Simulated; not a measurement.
**BS (doublet): wave-function methods side by side at distance B1–S2 = 2.196 Å, cc-pVDZ**

How much of the correlation energy of BS (doublet) does each wave-function method recover here?

The runs use an electronic-structure code, Gaussian basis; cc-pVDZ, core rule «outside noble gas», up to 6 orbitals frozen.

Plan: UHF; CCSD(T) on ROHF; CCSD(T) on UHF; BCCD(T) on ROHF; CISD; CCSDT(Q) on ROHF; CCSDT(Q) on UHF; CISDTQ; CCSDTQ on ROHF; CCSDTQ on UHF; CASSCF and MRCISD+Q, 3 electrons in 3 orbitals; CASSCF and NEVPT2, 3 electrons in 3 orbitals; CASSCF and MRCISD+Q, 9 electrons in 8 orbitals; CASSCF and NEVPT2, 9 electrons in 8 orbitals; Full CI.

1 further run of the same task is left out (for a known fault of the program).

### 1 The system

The geometry derives from a PBE0/def2-TZVP stationary point (not a proven minimum). One bond is set to the value named and the two fragments are kept rigid.

2 atoms, charge 0, spin multiplicity 2.

Atoms are counted from 1 here; the program's logs count them from 0.

No contacts short enough for the rule that draws bonds.

As a file:

```
B     0.0000    0.0000    0.0000
S     0.0000    0.0000    2.1960
```

In the tables R marks a restricted open-shell determinant and U an unrestricted one; 'valence' is the active space of 9 electrons in 8 orbitals; 'pair' is the active space of 3 electrons in 3 orbitals; energies count from the table's Hartree-Fock row.

### 2 UHF

in.yaml

```yaml
crystal:
  periodic: [false, false, false]
  atoms:
    - {symbol: B, position_ang: [0.000000, 0.000000, 0.000000]}
    - {symbol: S, position_ang: [0.000000, 0.000000, 2.196000]}
basis:
  gaussian: {orbitals: cc-pVDZ}
magnetization: {spin_polarized: true, initial_magnetization: 1}
hamiltonian: {xc: hf}
output: {orbitals: {seedname: orbitals}}
```

On the command line:

```bash
$ dft run in.yaml --threads 1 --pin off --events-out ev --progress --plain --max-ram 3956MiB --backend cpu
```

Log:

```text
Functional definition: HF
  name "HF"
  cite "Fock, Z. Phys. 61, 126 (1930) doi:10.1007/BF01340294"
  parent pbe
  exchange = exact_x
  correlation = 0
327 factors; integrals over basis functions are off by at most 9.8e-4 eV
mean field evaluation 1: about -11482.0046 eV, gradient 1.6e1 eV
mean field evaluation 2: about -11482.0173 eV, gradient 1.6e1 eV
mean field evaluation 4: about -11484.7390 eV, gradient 2.4e0 eV
mean field evaluation 8: about -11484.9122 eV, gradient 2.1e-1 eV
mean field evaluation 16: about -11484.9512 eV, gradient 6.2e-1 eV
mean field evaluation 32: about -11485.6334 eV, gradient 1.2e-3 eV
mean field evaluation 64: about -11485.5643 eV, gradient 3.7e-1 eV
mean field evaluation 96: about -11484.7522 eV, gradient 4.2e0 eV
mean field evaluation 128: about -11485.5537 eV, gradient 1.1e-1 eV
mean field evaluation 160: about -11482.1901 eV, gradient 3.4e0 eV
mean field evaluation 192: about -11482.4033 eV, gradient 1.1e1 eV
mean field evaluation 224: about -11482.2491 eV, gradient 8.7e0 eV
mean field evaluation 256: about -11484.7238 eV, gradient 1.3e0 eV
mean field evaluation 288: about -11485.5534 eV, gradient 6.6e-5 eV
mean field evaluation 320: about -11484.9147 eV, gradient 1.9e-3 eV
mean field evaluation 352: about -11467.8336 eV, gradient 2.4e1 eV
mean field -11485.63338301 eV, -422.0892415837 hartree, gradient 1.6e-5 eV, S^2 1.073078; 11 other end points of the search recorded, 0 dependent functions left out
reference -11485.63338301 eV, -422.0892415837 hartree; 11, 10 occupied and 21, 22 virtual orbitals, 327 factors
Total energy: -11485.63338301 eV, -422.0892415837 hartree
```

It took 0.98 s on 1 thread of AMD EPYC 7R13, shared host.

From the report: ⟨S²⟩ of the determinant 1.073 (pure doublet: 0.75).

### 3 CCSD(T) on ROHF

in.yaml

```yaml
crystal:
  periodic: [false, false, false]
  atoms:
    - {symbol: B, position_ang: [0.000000, 0.000000, 0.000000]}
    - {symbol: S, position_ang: [0.000000, 0.000000, 2.196000]}
basis:
  gaussian: {orbitals: cc-pVDZ}
magnetization: {spin_polarized: false, initial_magnetization: 1}
correlation: {method: ccsd_t, electrons: outside_noble_gas}
```

Same command.

Log, shortened:

```text
Functional definition: HF
  name "HF"
  cite "Fock, Z. Phys. 61, 126 (1930) doi:10.1007/BF01340294"
  parent pbe
[...]
327 factors; integrals over basis functions are off by at most 9.8e-4 eV
[...]
mean field -11485.44059469 eV, -422.0821567434 hartree, gradient 5.0e-6 eV, S^2 0.750000; 13 other end points of the search recorded, 0 dependent functions left out
[...]
determinant -11485.44059469 eV, -422.0821567434 hartree, with singles and doubles -11490.95882354 eV, -422.2849479136 hartree
determinant -11484.61528623 eV, -422.0518272172 hartree, with singles and doubles -11490.58284290 eV, -422.2711308799 hartree
determinant -11480.58406452 eV, -421.9036825519 hartree, with singles and doubles -11485.97124722 eV, -422.1016578645 hartree
determinant -11475.94491202 eV, -421.7331968419 hartree, with singles and doubles -11481.22216860 eV, -421.9271324440 hartree
determinant -11485.44059469 eV, -422.0821567434 hartree, with singles and doubles -11490.95854210 eV, -422.2849375707 hartree
determinant -11484.61528623 eV, -422.0518272172 hartree, with singles and doubles -11490.58278284 eV, -422.2711286727 hartree
6 core orbitals not correlated: weight in the atoms' cores, before any rotation towards them, 1.000 or more for the frozen orbitals, at most 0.000 for the correlated occupied ones
reference -11485.44059469 eV, -422.0821567434 hartree; 5, 4 occupied and 21, 22 virtual orbitals, 327 factors
second order -4.43340081 eV of doubles, -0.06944876 eV of singles
cycle   1  -5.51794695 eV  change    4.7e-7 eV  update   1.6e-6
perturbative correction -0.21128367 eV, -0.0077645317 hartree
Total energy: -11491.16982530 eV, -422.2927020853 hartree
```

Wall time 2.9 s (1 thread of AMD EPYC 7R13, shared host).

From the report: correlation -5.7292 eV; T1 0.031; largest double amplitude 0.09.

### 4 CCSD(T) on UHF

Changes to in.yaml since step 3:

```diff
@@ -7,3 +7,3 @@
   gaussian: {orbitals: cc-pVDZ}
-magnetization: {spin_polarized: false, initial_magnetization: 1}
+magnetization: {spin_polarized: true, initial_magnetization: 1}
 correlation: {method: ccsd_t, electrons: outside_noble_gas}
```

Same command.

Log, shortened:

```text
Functional definition: HF
  name "HF"
  cite "Fock, Z. Phys. 61, 126 (1930) doi:10.1007/BF01340294"
  parent pbe
[...]
327 factors; integrals over basis functions are off by at most 9.8e-4 eV
[...]
mean field -11485.63338301 eV, -422.0892415837 hartree, gradient 2.5e-6 eV, S^2 1.073075; 27 other end points of the search recorded, 0 dependent functions left out
determinant -11485.63338301 eV, -422.0892415837 hartree, with singles and doubles -11490.90382940 eV, -422.2829269161 hartree
determinant -11485.57367366 eV, -422.0870473055 hartree, with singles and doubles -11490.94225549 eV, -422.2843390488 hartree
determinant -11484.91470896 eV, -422.0628307997 hartree, with singles and doubles -11490.59513267 eV, -422.2715825206 hartree
determinant -11484.83325419 eV, -422.0598373918 hartree, with singles and doubles -11490.41163098 eV, -422.2648389576 hartree
[...]
determinant -11485.57367366 eV, -422.0870473055 hartree, with singles and doubles -11490.95756501 eV, -422.2849016635 hartree
determinant -11484.91470896 eV, -422.0628307997 hartree, with singles and doubles -11490.60210837 eV, -422.2718388728 hartree
determinant -11484.83325419 eV, -422.0598373918 hartree, with singles and doubles -11490.49092444 eV, -422.2677529386 hartree
[...]
6 core orbitals not correlated: weight in the atoms' cores, before any rotation towards them, 1.000 or more for the frozen orbitals, at most 0.000 for the correlated occupied ones
reference -11485.57367375 eV, -422.0870473089 hartree; 5, 4 occupied and 21, 22 virtual orbitals, 327 factors
second order -4.21766122 eV of doubles, -0.00000000 eV of singles
cycle   1  -5.38397819 eV  change   -8.7e-5 eV  update   8.2e-5
[...]
cycle   7  -5.38390020 eV  change    3.9e-6 eV  update   1.7e-6
perturbative correction -0.21023556 eV, -0.0077260145 hartree
Total energy: -11491.16780952 eV, -422.2926280064 hartree
```

It took 7.5 s on 1 thread of AMD EPYC 7R13, shared host.

From the report: ⟨S²⟩ of the determinant 0.943 (pure doublet: 0.75); correlation -5.5941 eV; T1 0.067; largest double amplitude 0.08.

### 5 BCCD(T) on ROHF

in.yaml

```yaml
crystal:
  periodic: [false, false, false]
  atoms:
    - {symbol: B, position_ang: [0.000000, 0.000000, 0.000000]}
    - {symbol: S, position_ang: [0.000000, 0.000000, 2.196000]}
basis:
  gaussian: {orbitals: cc-pVDZ}
magnetization: {spin_polarized: false, initial_magnetization: 1}
correlation: {method: bccd_t, electrons: outside_noble_gas}
```

Same command.

Log, shortened:

```text
Functional definition: HF
  name "HF"
  cite "Fock, Z. Phys. 61, 126 (1930) doi:10.1007/BF01340294"
  parent pbe
[...]
327 factors; integrals over basis functions are off by at most 9.8e-4 eV
[...]
mean field -11485.44059469 eV, -422.0821567434 hartree, gradient 5.0e-6 eV, S^2 0.750000; 13 other end points of the search recorded, 0 dependent functions left out
[...]
determinant -11485.44059469 eV, -422.0821567434 hartree, with singles and doubles -11490.95882354 eV, -422.2849479136 hartree
determinant -11484.61528623 eV, -422.0518272172 hartree, with singles and doubles -11490.58284290 eV, -422.2711308799 hartree
determinant -11480.58406452 eV, -421.9036825519 hartree, with singles and doubles -11485.97124722 eV, -422.1016578645 hartree
determinant -11475.94491202 eV, -421.7331968419 hartree, with singles and doubles -11481.22216860 eV, -421.9271324440 hartree
determinant -11485.44059469 eV, -422.0821567434 hartree, with singles and doubles -11490.95854210 eV, -422.2849375707 hartree
determinant -11484.61528623 eV, -422.0518272172 hartree, with singles and doubles -11490.58278284 eV, -422.2711286727 hartree
6 core orbitals not correlated: weight in the atoms' cores, before any rotation towards them, 1.000 or more for the frozen orbitals, at most 0.000 for the correlated occupied ones
reference -11485.44059469 eV, -422.0821567434 hartree; 5, 4 occupied and 21, 22 virtual orbitals, 327 factors
second order -4.43340081 eV of doubles, -0.06944876 eV of singles
cycle   1  -5.49744056 eV  change    2.1e-2 eV  update   1.5e-2
[...]
cycle  10  -5.49322616 eV  change    3.3e-6 eV  update   9.0e-6
perturbative correction -0.23798425 eV, -0.0087457599 hartree
Total energy: -11491.17180510 eV, -422.2927748414 hartree
```

Wall time 3.1 s (1 thread of AMD EPYC 7R13, shared host).

From the report: correlation -5.7312 eV; largest double amplitude 0.09.

### 6 CISD

Changes to in.yaml since step 5:

```diff
@@ -8,2 +8,2 @@
 magnetization: {spin_polarized: false, initial_magnetization: 1}
-correlation: {method: bccd_t, electrons: outside_noble_gas}
+correlation: {active_space: {ras: {orbitals: [4, 1, 21], electrons: 9, max_holes: 2, max_particles: 2}, fixed_orbitals: true}}
```

Launched as before.

Log, shortened:

```text
Functional definition: HF
  name "HF"
  cite "Fock, Z. Phys. 61, 126 (1930) doi:10.1007/BF01340294"
  parent pbe
[...]
327 factors; integrals over basis functions are off by at most 9.8e-4 eV
[...]
mean field -11485.44059469 eV, -422.0821567434 hartree, gradient 5.0e-6 eV, S^2 0.750000; 13 other end points of the search recorded, 0 dependent functions left out
reference -11485.44059469 eV, -422.0821567434 hartree; 11, 10 occupied and 21, 22 virtual orbitals, 327 factors
state -11490.52224347 eV, -422.2689038917 hartree
Total energy: -11490.52224347 eV, -422.2689038917 hartree
```

Wall time 1.4 s (1 thread of AMD EPYC 7R13, shared host).

From the report: 5,126 determinants.

### 7 CCSDT(Q) on ROHF

Changes to in.yaml since step 6:

```diff
@@ -8,2 +8,2 @@
 magnetization: {spin_polarized: false, initial_magnetization: 1}
-correlation: {active_space: {ras: {orbitals: [4, 1, 21], electrons: 9, max_holes: 2, max_particles: 2}, fixed_orbitals: true}}
+correlation: {method: ccsdt_q, electrons: outside_noble_gas}
```

Same command.

Log, shortened:

```text
Functional definition: HF
  name "HF"
  cite "Fock, Z. Phys. 61, 126 (1930) doi:10.1007/BF01340294"
  parent pbe
[...]
582 factors; integrals over basis functions are off by at most 1.3e-7 eV
[...]
mean field -11485.44060547 eV, -422.0821571396 hartree, gradient 4.5e-6 eV, S^2 0.750000; 14 other end points of the search recorded, 0 dependent functions left out
[...]
determinant -11485.44060547 eV, -422.0821571396 hartree, with singles and doubles -11490.95884939 eV, -422.2849488633 hartree
determinant -11484.61531052 eV, -422.0518281098 hartree, with singles and doubles -11490.58287780 eV, -422.2711321624 hartree
determinant -11480.58409188 eV, -421.9036835572 hartree, with singles and doubles -11485.97130556 eV, -422.1016600082 hartree
determinant -11475.94495106 eV, -421.7331982767 hartree, with singles and doubles -11481.22223554 eV, -421.9271349041 hartree
determinant -11485.44060547 eV, -422.0821571396 hartree, with singles and doubles -11490.95856781 eV, -422.2849385155 hartree
determinant -11484.61531052 eV, -422.0518281098 hartree, with singles and doubles -11490.58281721 eV, -422.2711299356 hartree
[...]
6 core orbitals not correlated: weight in the atoms' cores, before any rotation towards them, 1.000 or more for the frozen orbitals, at most 0.000 for the correlated occupied ones
reference -11485.44060547 eV, -422.0821571396 hartree; 5, 4 occupied and 21, 22 virtual orbitals, 582 factors
second order -4.43342006 eV of doubles, -0.06944855 eV of singles
cycle   1  -5.11908393 eV  change   -6.2e-1 eV  update   1.1e-1
[...]
cycle  21  -5.77516414 eV  change   -5.0e-7 eV  update   7.2e-7
perturbative correction -0.01533974 eV, -0.0005637251 hartree
Total energy: -11491.23110935 eV, -422.2949542324 hartree
```

Wall time 9.5 s (1 thread of AMD EPYC 7R13, shared host).

From the report: correlation -5.7905 eV; T1 0.035; largest double amplitude 0.10.

### 8 CCSDT(Q) on UHF

Changes to in.yaml since step 7:

```diff
@@ -7,3 +7,3 @@
   gaussian: {orbitals: cc-pVDZ}
-magnetization: {spin_polarized: false, initial_magnetization: 1}
+magnetization: {spin_polarized: true, initial_magnetization: 1}
 correlation: {method: ccsdt_q, electrons: outside_noble_gas}
```

Same command.

Log, shortened:

```text
Functional definition: HF
  name "HF"
  cite "Fock, Z. Phys. 61, 126 (1930) doi:10.1007/BF01340294"
  parent pbe
[...]
582 factors; integrals over basis functions are off by at most 1.3e-7 eV
[...]
mean field -11485.63339571 eV, -422.0892420505 hartree, gradient 2.1e-6 eV, S^2 1.073078; 27 other end points of the search recorded, 0 dependent functions left out
determinant -11485.63339571 eV, -422.0892420505 hartree, with singles and doubles -11490.90385586 eV, -422.2829278884 hartree
determinant -11485.57368561 eV, -422.0870477449 hartree, with singles and doubles -11490.94228659 eV, -422.2843401917 hartree
determinant -11484.91473318 eV, -422.0628316896 hartree, with singles and doubles -11490.59516704 eV, -422.2715837835 hartree
determinant -11484.83327925 eV, -422.0598383129 hartree, with singles and doubles -11490.41166497 eV, -422.2648402067 hartree
[...]
determinant -11485.57368561 eV, -422.0870477449 hartree, with singles and doubles -11490.95759196 eV, -422.2849026539 hartree
determinant -11484.91473318 eV, -422.0628316896 hartree, with singles and doubles -11490.60214254 eV, -422.2718401286 hartree
determinant -11484.83327925 eV, -422.0598383129 hartree, with singles and doubles -11490.49096304 eV, -422.2677543570 hartree
6 core orbitals not correlated: weight in the atoms' cores, before any rotation towards them, 1.000 or more for the frozen orbitals, at most 0.000 for the correlated occupied ones
reference -11485.57368565 eV, -422.0870477460 hartree; 5, 4 occupied and 21, 22 virtual orbitals, 582 factors
second order -4.21767231 eV of doubles, -0.00000000 eV of singles
cycle   1  -4.82521113 eV  change   -6.1e-1 eV  update   1.1e-1
[...]
cycle  27  -5.64208916 eV  change    4.9e-7 eV  update   5.8e-7
perturbative correction -0.02285109 eV, -0.0008397621 hartree
Total energy: -11491.23862589 eV, -422.2952304603 hartree
```

Wall time 16 s (1 thread of AMD EPYC 7R13, shared host).

From the report: ⟨S²⟩ of the determinant 0.943 (pure doublet: 0.75); correlation -5.6649 eV; T1 0.071; largest double amplitude 0.08.

### 9 CISDTQ

in.yaml

```yaml
crystal:
  periodic: [false, false, false]
  atoms:
    - {symbol: B, position_ang: [0.000000, 0.000000, 0.000000]}
    - {symbol: S, position_ang: [0.000000, 0.000000, 2.196000]}
basis:
  gaussian: {orbitals: cc-pVDZ}
magnetization: {spin_polarized: false, initial_magnetization: 1}
correlation: {active_space: {ras: {orbitals: [4, 1, 21], electrons: 9, max_holes: 4, max_particles: 4}, fixed_orbitals: true}}
```

On the command line:

```bash
$ dft run in.yaml --threads 5 --pin off --events-out ev --progress --plain --max-ram 130560MiB --backend cuda --devices 0, --max-vram 75GiB
```

Log, shortened:

```text
Functional definition: HF
  name "HF"
  cite "Fock, Z. Phys. 61, 126 (1930) doi:10.1007/BF01340294"
  parent pbe
[...]
327 factors; integrals over basis functions are off by at most 9.8e-4 eV
[...]
mean field -11485.44059469 eV, -422.0821567434 hartree, gradient 5.0e-6 eV, S^2 0.750000; 13 other end points of the search recorded, 0 dependent functions left out
reference -11485.44059469 eV, -422.0821567434 hartree; 11, 10 occupied and 21, 22 virtual orbitals, 327 factors
state -11491.19273939 eV, -422.2935441623 hartree
Total energy: -11491.19273939 eV, -422.2935441623 hartree
```

Wall time 4.8 s (1 × H100 with 5 threads of AMD EPYC 7R13, shared host); peak host memory 0.82 GiB.

From the report: 1,740,800 determinants.

### 10 CCSDTQ on ROHF

Changes to in.yaml since step 9:

```diff
@@ -8,2 +8,2 @@
 magnetization: {spin_polarized: false, initial_magnetization: 1}
-correlation: {active_space: {ras: {orbitals: [4, 1, 21], electrons: 9, max_holes: 4, max_particles: 4}, fixed_orbitals: true}}
+correlation: {method: ccsdtq, electrons: outside_noble_gas}
```

Launched as before.

Log, shortened:

```text
Functional definition: HF
  name "HF"
  cite "Fock, Z. Phys. 61, 126 (1930) doi:10.1007/BF01340294"
  parent pbe
[...]
582 factors; integrals over basis functions are off by at most 1.3e-7 eV
[...]
mean field -11485.44060547 eV, -422.0821571396 hartree, gradient 4.5e-6 eV, S^2 0.750000; 14 other end points of the search recorded, 0 dependent functions left out
[...]
determinant -11485.44060547 eV, -422.0821571396 hartree, with singles and doubles -11490.95884715 eV, -422.2849487812 hartree
determinant -11484.61531052 eV, -422.0518281098 hartree, with singles and doubles -11490.58287552 eV, -422.2711320784 hartree
determinant -11480.58409188 eV, -421.9036835572 hartree, with singles and doubles -11485.97130484 eV, -422.1016599820 hartree
determinant -11475.94495106 eV, -421.7331982767 hartree, with singles and doubles -11481.22223525 eV, -421.9271348935 hartree
determinant -11485.44060547 eV, -422.0821571396 hartree, with singles and doubles -11490.95856552 eV, -422.2849384315 hartree
determinant -11484.61531052 eV, -422.0518281098 hartree, with singles and doubles -11490.58281576 eV, -422.2711298825 hartree
[...]
6 core orbitals not correlated: weight in the atoms' cores, before any rotation towards them, 1.000 or more for the frozen orbitals, at most 0.000 for the correlated occupied ones
reference -11485.44060547 eV, -422.0821571396 hartree; 5, 4 occupied and 21, 22 virtual orbitals, 582 factors
second order -4.43342006 eV of doubles, -0.06944855 eV of singles
cycle   1  -5.11908565 eV  change   -6.2e-1 eV  update   1.1e-1
[...]
cycle  27  -5.79313113 eV  change    4.3e-7 eV  update   4.8e-7
Total energy: -11491.23373660 eV, -422.2950507819 hartree
```

Wall time 17 s (1 × H100 with 5 threads of AMD EPYC 7R13, shared host); peak host memory 0.86 GiB.

From the report: correlation -5.7931 eV; T1 0.034; largest double amplitude 0.10.

### 11 CCSDTQ on UHF

Changes to in.yaml since step 10:

```diff
@@ -7,3 +7,3 @@
   gaussian: {orbitals: cc-pVDZ}
-magnetization: {spin_polarized: false, initial_magnetization: 1}
+magnetization: {spin_polarized: true, initial_magnetization: 1}
 correlation: {method: ccsdtq, electrons: outside_noble_gas}
```

Launched as before.

Log, shortened:

```text
Functional definition: HF
  name "HF"
  cite "Fock, Z. Phys. 61, 126 (1930) doi:10.1007/BF01340294"
  parent pbe
[...]
582 factors; integrals over basis functions are off by at most 1.3e-7 eV
[...]
mean field -11485.63339571 eV, -422.0892420505 hartree, gradient 2.1e-6 eV, S^2 1.073078; 27 other end points of the search recorded, 0 dependent functions left out
determinant -11485.63339571 eV, -422.0892420505 hartree, with singles and doubles -11490.90385154 eV, -422.2829277297 hartree
determinant -11485.57368565 eV, -422.0870477460 hartree, with singles and doubles -11490.94229168 eV, -422.2843403787 hartree
determinant -11484.91473318 eV, -422.0628316896 hartree, with singles and doubles -11490.59516562 eV, -422.2715837315 hartree
determinant -11484.83327925 eV, -422.0598383129 hartree, with singles and doubles -11490.41166212 eV, -422.2648401022 hartree
[...]
determinant -11485.63339571 eV, -422.0892420505 hartree, with singles and doubles -11490.95664501 eV, -422.2848678539 hartree
determinant -11485.57368565 eV, -422.0870477460 hartree, with singles and doubles -11490.95759212 eV, -422.2849026595 hartree
determinant -11484.91473318 eV, -422.0628316896 hartree, with singles and doubles -11490.60214158 eV, -422.2718400931 hartree
determinant -11484.83327925 eV, -422.0598383129 hartree, with singles and doubles -11490.49095558 eV, -422.2677540830 hartree
6 core orbitals not correlated: weight in the atoms' cores, before any rotation towards them, 1.000 or more for the frozen orbitals, at most 0.000 for the correlated occupied ones
reference -11485.57368565 eV, -422.0870477461 hartree; 5, 4 occupied and 21, 22 virtual orbitals, 582 factors
second order -4.21767492 eV of doubles, -0.00000000 eV of singles
cycle   1  -4.82521527 eV  change   -6.1e-1 eV  update   1.1e-1
[...]
cycle  33  -5.66010475 eV  change    3.6e-7 eV  update   4.6e-7
Total energy: -11491.23379040 eV, -422.2950527592 hartree
```

Wall time 22 s (1 × H100 with 5 threads of AMD EPYC 7R13, shared host); peak host memory 0.86 GiB.

From the report: ⟨S²⟩ of the determinant 0.943 (pure doublet: 0.75); correlation -5.6601 eV; T1 0.071; largest double amplitude 0.08.

(Continued in part 2 of 2.)
